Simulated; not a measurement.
# SiH₄O (triplet): one geometry, many settings at distance Si1–H5 along a hydrogen transfer = 1.580 Å

Aim: run SiH₄O (triplet) at one geometry under a spread of methods and options, and see what each costs and gives.

Computed with an electronic-structure code, Gaussian basis. Level: the settings change from run to run.

10 further runs of the same task are left out: 10 that didn't finish.

## (1) The system

The geometry derives from fragments relaxed apart (PBE0/def2-TZVP) and kept rigid, so it is no stationary point. A hydrogen atom is moved between rigid fragments.

6 atoms, charge 0, spin multiplicity 3.

Atoms are counted from 1 here; the program's logs count them from 0.

Bond lengths: Si1–H2 1.485 Å, Si1–H3 1.485 Å, Si1–H4 1.485 Å, Si1–H5 1.580 Å. Angles: H2–Si1–H3 109.5°, H2–Si1–H4 109.5°, H2–Si1–H5 109.5°, H3–Si1–H4 109.5°, H3–Si1–H5 109.5°, H4–Si1–H5 109.5°.

## (2) HF/STO-3G

The input, in.yaml:

```yaml
crystal:
  periodic: [false, false, false]
  atoms:
    - {symbol: Si, position_ang: [-1.045755, 0.000000, 0.000000]}
    - {symbol: H, position_ang: [-1.540627, 1.399708, 0.000000]}
    - {symbol: H, position_ang: [-1.540627, -0.699854, 1.212183]}
    - {symbol: H, position_ang: [-1.540627, -0.699854, -1.212183]}
    - {symbol: H, position_ang: [0.534245, 0.000000, 0.000000]}
    - {symbol: O, position_ang: [2.093245, 0.000000, 0.000000]}
basis:
  gaussian: {orbitals: STO-3G}
magnetization: {spin_polarized: true, initial_magnetization: 2}
hamiltonian: {xc: hf}
output: {forces: true, orbitals: {seedname: orbitals}}
```

Run with:

```console
> dft run in.yaml --threads 1 --pin off --events-out ev --progress --plain --max-ram 2393MiB
```

Log:

```text
Functional definition: HF
  name "HF"
  cite "Fock, Z. Phys. 61, 126 (1930) doi:10.1007/BF01340294"
  parent pbe
  exchange = exact_x
  correlation = 0
208 factors; integrals over basis functions are off by at most 3.3e-5 eV
mean field evaluation 1: about -9839.3057 eV, gradient 1.2e1 eV
mean field evaluation 2: about -9839.3508 eV, gradient 1.2e1 eV
mean field evaluation 4: about -9841.8951 eV, gradient 1.8e0 eV
mean field evaluation 8: about -9841.9481 eV, gradient 6.1e-2 eV
mean field evaluation 16: about -9841.9482 eV, gradient 2.7e-2 eV
mean field evaluation 32: about -9841.9482 eV, gradient 2.7e-2 eV
mean field evaluation 64: about -9841.6950 eV, gradient 9.8e-5 eV
mean field evaluation 96: about -9841.9482 eV, gradient 4.4e-3 eV
mean field -9841.94816458 eV, -361.6849239364 hartree, gradient 6.6e-6 eV, S^2 2.009966; 7 other end points of the search recorded, 0 dependent functions left out
the calculation of the forces begins
reference -9841.94816458 eV, -361.6849239364 hartree; 14, 12 occupied and 4, 6 virtual orbitals, 208 factors
Total energy: -9841.94816458 eV, -361.6849239364 hartree
Atom 0 at    -1.045755     0.000000     0.000000 Å, force     1.270951    -0.000990     0.000000 eV/Å
Atom 1 at    -1.540627     1.399708     0.000000 Å, force     0.538978    -1.593479     0.000000 eV/Å
Atom 2 at    -1.540627    -0.699854     1.212183 Å, force     0.537177     0.796817    -1.381157 eV/Å
Atom 3 at    -1.540627    -0.699854    -1.212183 Å, force     0.537177     0.796817     1.381157 eV/Å
Atom 4 at     0.534245     0.000000     0.000000 Å, force    -4.563734     0.000015    -0.000000 eV/Å
Atom 5 at     2.093245     0.000000     0.000000 Å, force     1.679451     0.000820     0.000000 eV/Å
Dipole moment:     0.022105    -0.000049     0.000000 e Å
```

It took 0.21 s on 1 thread of Arm Neoverse V2, shared host.

From the report: ⟨S²⟩ of the determinant 2.010 (pure triplet: 2.00).

## (3) CCSDT(Q) on ROHF/6-31G

in.yaml: that of step 2 with these lines changed.

```diff
@@ -10,5 +10,6 @@
 basis:
-  gaussian: {orbitals: STO-3G}
-magnetization: {spin_polarized: true, initial_magnetization: 2}
-hamiltonian: {xc: hf}
-output: {forces: true, orbitals: {seedname: orbitals}}
+  gaussian: {orbitals: 6-31G}
+magnetization: {spin_polarized: false, initial_magnetization: 2}
+hamiltonian: {pseudopotentials: {relativity: none}}
+correlation: {method: ccsdt_q, electrons: outside_noble_gas}
+accuracy: high
```

Same command.

Log, cut to the lines that bear on the results:

```text
Functional definition: HF
  name "HF"
  cite "Fock, Z. Phys. 61, 126 (1930) doi:10.1007/BF01340294"
  parent pbe
[...]
642 factors; integrals over basis functions are off by at most 3.6e-9 eV
[...]
mean field -9957.34972137 eV, -365.9258529261 hartree, gradient 2.5e-8 eV, S^2 2.000000; 14 other end points of the search recorded, 0 dependent functions left out
[...]
determinant -9957.34972137 eV, -365.9258529261 hartree, with singles and doubles -9961.59217218 eV, -366.0817601178 hartree
determinant -9956.86478271 eV, -365.9080317592 hartree, with singles and doubles -9960.87340074 eV, -366.0553457548 hartree
determinant -9949.44225034 eV, -365.6352587259 hartree, with singles and doubles -9954.78117480 eV, -365.8314605809 hartree
6 core orbitals not correlated: weight in the atoms' cores, before any rotation towards them, 1.000 or more for the frozen orbitals, at most 0.000 for the correlated occupied ones
reference -9957.34972137 eV, -365.9258529261 hartree; 8, 6 occupied and 16, 18 virtual orbitals, 642 factors
second order -3.22130291 eV of doubles, -0.06255206 eV of singles
cycle   1  -3.89288183 eV  change   -6.1e-1 eV  update   7.1e-2
[...]
cycle  30  -4.30362420 eV  change  -2.9e-10 eV  update  9.5e-10
perturbative correction -0.00286873 eV, -0.0001054238 hartree
Total energy: -9961.65621429 eV, -366.0841136222 hartree
```

Run time: 11 s. Hardware: 1 thread of Arm Neoverse V2, shared host; peak memory 0.29 GiB.

From the report: correlation -4.3065 eV; T1 0.025; largest double amplitude 0.05.

## (4) CISD/cc-pVDZ

in.yaml: that of step 3 with these lines changed.

```diff
@@ -10,6 +10,6 @@
 basis:
-  gaussian: {orbitals: 6-31G}
+  gaussian: {orbitals: cc-pVDZ}
 magnetization: {spin_polarized: false, initial_magnetization: 2}
-hamiltonian: {pseudopotentials: {relativity: none}}
-correlation: {method: ccsdt_q, electrons: outside_noble_gas}
-accuracy: high
+correlation: {active_space: {ras: {orbitals: [6, 2, 38], electrons: 14, max_holes: 2, max_particles: 2}, fixed_orbitals: true}}
+scf: {lower_state_search: off}
+output: {forces: true}
```

The command is unchanged.

Log, cut to the lines that bear on the results:

```text
Functional definition: HF
  name "HF"
  cite "Fock, Z. Phys. 61, 126 (1930) doi:10.1007/BF01340294"
  parent pbe
[...]
480 factors; integrals over basis functions are off by at most 1.4e-3 eV
[...]
mean field -9959.42943705 eV, -366.0022810680 hartree, gradient 2.6e-6 eV, S^2 2.000000; 0 other end points of the search recorded, 0 dependent functions left out
reference -9959.42943705 eV, -366.0022810680 hartree; 14, 12 occupied and 38, 40 virtual orbitals, 480 factors
state -9966.47556201 eV, -366.2612213840 hartree
[...]
Total energy: -9966.47556201 eV, -366.2612213840 hartree
Atom 0 at    -1.045755     0.000000     0.000000 Å, force     0.860242    -0.021816     0.000000 eV/Å
Atom 1 at    -1.540627     1.399708     0.000000 Å, force     0.040321     0.032994    -0.000000 eV/Å
Atom 2 at    -1.540627    -0.699854     1.212183 Å, force     0.036730    -0.007806     0.025078 eV/Å
Atom 3 at    -1.540627    -0.699854    -1.212183 Å, force     0.036730    -0.007806    -0.025078 eV/Å
Atom 4 at     0.534245     0.000000     0.000000 Å, force    -2.001688     0.000186    -0.000000 eV/Å
Atom 5 at     2.093245     0.000000     0.000000 Å, force     1.027665     0.004248    -0.000000 eV/Å
Dipole moment:    -0.099020     0.000342    -0.000000 e Å
Checks for a lower state left out: starts, cluster_reference, orbital_swaps, neighbouring_geometries, increment
```

Run time: 6 s. Hardware: 1 thread of Arm Neoverse V2, shared host.

From the report: 226,818 determinants.

## (5) CCSDT(Q)/B on UHF/6-31G

in.yaml: that of step 4 with these lines changed.

```diff
@@ -10,6 +10,5 @@
 basis:
-  gaussian: {orbitals: cc-pVDZ}
-magnetization: {spin_polarized: false, initial_magnetization: 2}
-correlation: {active_space: {ras: {orbitals: [6, 2, 38], electrons: 14, max_holes: 2, max_particles: 2}, fixed_orbitals: true}}
+  gaussian: {orbitals: 6-31G}
+magnetization: {spin_polarized: true, initial_magnetization: 2}
+correlation: {method: ccsdt_q_b, electrons: outside_noble_gas}
 scf: {lower_state_search: off}
-output: {forces: true}
```

Same command.

Log, cut to the lines that bear on the results:

```text
Functional definition: HF
  name "HF"
  cite "Fock, Z. Phys. 61, 126 (1930) doi:10.1007/BF01340294"
  parent pbe
[...]
607 factors; integrals over basis functions are off by at most 5.6e-8 eV
[...]
mean field -9957.47275690 eV, -365.9303743987 hartree, gradient 1.1e-6 eV, S^2 2.016814; 0 other end points of the search recorded, 0 dependent functions left out
6 core orbitals not correlated: weight in the atoms' cores, before any rotation towards them, 1.000 or more for the frozen orbitals, at most 0.000 for the correlated occupied ones
reference -9957.47275690 eV, -365.9303743987 hartree; 8, 6 occupied and 16, 18 virtual orbitals, 607 factors
second order -3.20307900 eV of doubles, -0.00000000 eV of singles
cycle   1  -3.79222072 eV  change   -5.9e-1 eV  update   6.7e-2
[...]
cycle  18  -4.18146943 eV  change    8.1e-7 eV  update   9.0e-7
perturbative correction -0.00287518 eV, -0.0001056610 hartree
Total energy: -9961.65710152 eV, -366.0841462271 hartree
Checks for a lower state left out: stability, starts, cluster_reference, orbital_swaps, neighbouring_geometries, increment
```

It took 6.5 s on 1 thread of Arm Neoverse V2, shared host.

From the report: ⟨S²⟩ of the determinant 2.017 (pure triplet: 2.00); correlation -4.1843 eV; T1 0.017; largest double amplitude 0.05.

## (6) HF/6-31G

in.yaml: that of step 5 with these lines changed.

```diff
@@ -12,3 +12,4 @@
 magnetization: {spin_polarized: true, initial_magnetization: 2}
-correlation: {method: ccsdt_q_b, electrons: outside_noble_gas}
-scf: {lower_state_search: off}
+hamiltonian: {xc: hf}
+accuracy: high
+output: {forces: true, orbitals: {seedname: orbitals}}
```

Same command.

Log, cut to the lines that bear on the results:

```text
Functional definition: HF
  name "HF"
  cite "Fock, Z. Phys. 61, 126 (1930) doi:10.1007/BF01340294"
  parent pbe
[...]
642 factors; integrals over basis functions are off by at most 3.6e-9 eV
[...]
mean field -9957.47275694 eV, -365.9303744002 hartree, gradient 1.5e-8 eV, S^2 2.016814; 7 other end points of the search recorded, 0 dependent functions left out
[...]
reference -9957.47275694 eV, -365.9303744002 hartree; 14, 12 occupied and 16, 18 virtual orbitals, 642 factors
Total energy: -9957.47275694 eV, -365.9303744002 hartree
Atom 0 at    -1.045755     0.000000     0.000000 Å, force     0.928772    -0.015467     0.000000 eV/Å
Atom 1 at    -1.540627     1.399708     0.000000 Å, force    -0.017413     0.140449     0.000000 eV/Å
Atom 2 at    -1.540627    -0.699854     1.212183 Å, force    -0.020486    -0.064161     0.119655 eV/Å
Atom 3 at    -1.540627    -0.699854    -1.212183 Å, force    -0.020486    -0.064161    -0.119655 eV/Å
Atom 4 at     0.534245     0.000000     0.000000 Å, force    -2.536353     0.000117     0.000000 eV/Å
Atom 5 at     2.093245     0.000000     0.000000 Å, force     1.665967     0.003223    -0.000000 eV/Å
Dipole moment:    -0.073869     0.000249     0.000000 e Å
```

It took 1.1 s on 1 thread of Arm Neoverse V2, shared host.

From the report: ⟨S²⟩ of the determinant 2.017 (pure triplet: 2.00).

## (7) CCSD on ROHF/6-31G

in.yaml: that of step 6 with these lines changed.

```diff
@@ -11,5 +11,5 @@
   gaussian: {orbitals: 6-31G}
-magnetization: {spin_polarized: true, initial_magnetization: 2}
-hamiltonian: {xc: hf}
+magnetization: {spin_polarized: false, initial_magnetization: 2}
+correlation: {method: ccsd, electrons: all}
 accuracy: high
-output: {forces: true, orbitals: {seedname: orbitals}}
+output: {forces: true}
```

Launched as before.

Log, cut to the lines that bear on the results:

```text
Functional definition: HF
  name "HF"
  cite "Fock, Z. Phys. 61, 126 (1930) doi:10.1007/BF01340294"
  parent pbe
[...]
642 factors; integrals over basis functions are off by at most 3.6e-9 eV
[...]
mean field -9957.34972137 eV, -365.9258529261 hartree, gradient 2.5e-8 eV, S^2 2.000000; 14 other end points of the search recorded, 0 dependent functions left out
[...]
determinant -9957.34972137 eV, -365.9258529261 hartree, with singles and doubles -9961.70784785 eV, -366.0860111202 hartree
determinant -9956.86478271 eV, -365.9080317592 hartree, with singles and doubles -9960.98827033 eV, -366.0595671344 hartree
determinant -9949.44225034 eV, -365.6352587259 hartree, with singles and doubles -9954.89651972 eV, -365.8356994285 hartree
reference -9957.34972137 eV, -365.9258529261 hartree; 14, 12 occupied and 16, 18 virtual orbitals, 642 factors
second order -3.34635303 eV of doubles, -0.06353996 eV of singles
cycle   1  -4.35822005 eV  change   -9.4e-5 eV  update   9.8e-4
[...]
cycle  20  -4.35944555 eV  change    1.1e-9 eV  update   1.2e-9
[...]
Total energy: -9961.70916691 eV, -366.0860595951 hartree
Atom 0 at    -1.045755     0.000000     0.000000 Å, force     0.712366    -0.022424    -0.000000 eV/Å
Atom 1 at    -1.540627     1.399708     0.000000 Å, force    -0.125533     0.518471    -0.000000 eV/Å
Atom 2 at    -1.540627    -0.699854     1.212183 Å, force    -0.129017    -0.250292     0.447920 eV/Å
Atom 3 at    -1.540627    -0.699854    -1.212183 Å, force    -0.129017    -0.250292    -0.447920 eV/Å
Atom 4 at     0.534245     0.000000     0.000000 Å, force    -1.308659     0.000328    -0.000000 eV/Å
Atom 5 at     2.093245     0.000000     0.000000 Å, force     0.979860     0.004208     0.000000 eV/Å
Dipole moment:    -0.158481     0.000187     0.000000 e Å
```

It took 6.5 s on 1 thread of Arm Neoverse V2, shared host.

From the report: correlation -4.3594 eV; T1 0.018; largest double amplitude 0.05.

## (8) CISD/def2-SVP

in.yaml: that of step 7 with these lines changed.

```diff
@@ -10,6 +10,5 @@
 basis:
-  gaussian: {orbitals: 6-31G}
+  gaussian: {orbitals: def2-SVP}
 magnetization: {spin_polarized: false, initial_magnetization: 2}
-correlation: {method: ccsd, electrons: all}
-accuracy: high
+correlation: {active_space: {ras: {orbitals: [6, 2, 38], electrons: 14, max_holes: 2, max_particles: 2}, fixed_orbitals: true}}
 output: {forces: true}
```

The command is unchanged.

Log, cut to the lines that bear on the results:

```text
Functional definition: HF
  name "HF"
  cite "Fock, Z. Phys. 61, 126 (1930) doi:10.1007/BF01340294"
  parent pbe
[...]
498 factors; integrals over basis functions are off by at most 1.4e-3 eV
[...]
mean field -9955.02779168 eV, -365.8405235841 hartree, gradient 5.1e-6 eV, S^2 2.000000; 13 other end points of the search recorded, 0 dependent functions left out
reference -9955.02779168 eV, -365.8405235841 hartree; 14, 12 occupied and 38, 40 virtual orbitals, 498 factors
state -9962.02846635 eV, -366.0977936330 hartree
[...]
Total energy: -9962.02846635 eV, -366.0977936330 hartree
Atom 0 at    -1.045755     0.000000     0.000000 Å, force     0.852327    -0.018205     0.000000 eV/Å
Atom 1 at    -1.540627     1.399708     0.000000 Å, force     0.081366    -0.081593     0.000000 eV/Å
Atom 2 at    -1.540627    -0.699854     1.212183 Å, force     0.077138     0.047813    -0.074823 eV/Å
Atom 3 at    -1.540627    -0.699854    -1.212183 Å, force     0.077138     0.047813     0.074823 eV/Å
Atom 4 at     0.534245     0.000000     0.000000 Å, force    -2.107395     0.000148     0.000000 eV/Å
Atom 5 at     2.093245     0.000000     0.000000 Å, force     1.019425     0.004023    -0.000000 eV/Å
Dipole moment:    -0.109070     0.000567     0.000000 e Å
```

Wall time 7.5 s (1 thread of Arm Neoverse V2, shared host).

From the report: 226,818 determinants.

## (9) CCSD on ROHF/def2-mTZVP

in.yaml: that of step 8 with these lines changed.

```diff
@@ -10,5 +10,5 @@
 basis:
-  gaussian: {orbitals: def2-SVP}
+  gaussian: {orbitals: def2-mTZVP}
 magnetization: {spin_polarized: false, initial_magnetization: 2}
-correlation: {active_space: {ras: {orbitals: [6, 2, 38], electrons: 14, max_holes: 2, max_particles: 2}, fixed_orbitals: true}}
+correlation: {method: ccsd, electrons: outside_noble_gas}
 output: {forces: true}
```

The command is unchanged.

Log, cut to the lines that bear on the results:

```text
Functional definition: HF
  name "HF"
  cite "Fock, Z. Phys. 61, 126 (1930) doi:10.1007/BF01340294"
  parent pbe
[...]
539 factors; integrals over basis functions are off by at most 7.0e-4 eV
[...]
mean field -9959.98005173 eV, -366.0225157840 hartree, gradient 1.7e-6 eV, S^2 2.000000; 11 other end points of the search recorded, 0 dependent functions left out
[...]
determinant -9959.98005173 eV, -366.0225157840 hartree, with singles and doubles -9966.95094804 eV, -366.2786914984 hartree
determinant -9959.44724007 eV, -366.0029353166 hartree, with singles and doubles -9966.14788541 eV, -366.2491794913 hartree
6 core orbitals not correlated: weight in the atoms' cores, before any rotation towards them, 1.000 or more for the frozen orbitals, at most 0.000 for the correlated occupied ones
reference -9959.98005173 eV, -366.0225157840 hartree; 8, 6 occupied and 44, 46 virtual orbitals, 539 factors
second order -5.68391222 eV of doubles, -0.12985695 eV of singles
cycle   1  -6.96887909 eV  change   -3.0e-1 eV  update   2.4e-2
[...]
cycle   5  -7.01400957 eV  change   -1.1e-9 eV  update  9.1e-10
[...]
Total energy: -9966.99406130 eV, -366.2802758816 hartree
Atom 0 at    -1.045755     0.000000     0.000000 Å, force     0.461703    -0.014676     0.000000 eV/Å
Atom 1 at    -1.540627     1.399708     0.000000 Å, force     0.073043     0.034385     0.000000 eV/Å
Atom 2 at    -1.540627    -0.699854     1.212183 Å, force     0.067776    -0.011954     0.025876 eV/Å
Atom 3 at    -1.540627    -0.699854    -1.212183 Å, force     0.067776    -0.011954    -0.025876 eV/Å
Atom 4 at     0.534245     0.000000     0.000000 Å, force    -1.259972     0.000399     0.000000 eV/Å
Atom 5 at     2.093245     0.000000     0.000000 Å, force     0.589675     0.003800    -0.000000 eV/Å
Dipole moment:    -0.206077     0.000436    -0.000000 e Å
```

It took 13 s on 1 thread of Arm Neoverse V2, shared host; peak memory 0.27 GiB.

From the report: correlation -7.0140 eV; T1 0.031; largest double amplitude 0.04.

## (10) All runs side by side

Where basis and cores are those of an earlier UCCSDT(Q)/cc-pVDZ run (-9967.2507 eV), and the state is the same kind, the miss against it is given.

| level | correlated | functions | energy (eV) | from UCCSDT(Q) (meV) | time |
| --- | --- | --- | --- | --- | --- |
| HF/STO-3G |  | 18 | -9841.9482 |  | 0.21 s |
| CCSDT(Q) on ROHF/6-31G | outside noble gas | 30 | -9961.6562 |  | 11 s |
| CISD/cc-pVDZ | outside noble gas | 52 | -9966.4756 | 775.1 | 6 s |
| CCSDT(Q)/B on UHF/6-31G | outside noble gas | 30 | -9961.6571 |  | 6.5 s |
| HF/6-31G |  | 30 | -9957.4728 |  | 1.1 s |
| CCSD on ROHF/6-31G | all | 30 | -9961.7092 |  | 6.5 s |
| CISD/def2-SVP | valence | 52 | -9962.0285 |  | 7.5 s |
| CCSD on ROHF/def2-mTZVP | outside noble gas | 58 | -9966.9941 |  | 13 s |

## (11) Outcome

```
quantity                          value
    runs                              8
quickest              HF/STO-3G, 0.21 s
 slowest  CCSD on ROHF/def2-mTZVP, 13 s
```

Total energies in different bases, with other cores or another treatment of relativity can't be set against each other. CCSD on ROHF/def2-mTZVP took 62 times as long as HF/STO-3G; the jobs differ in more than the method.
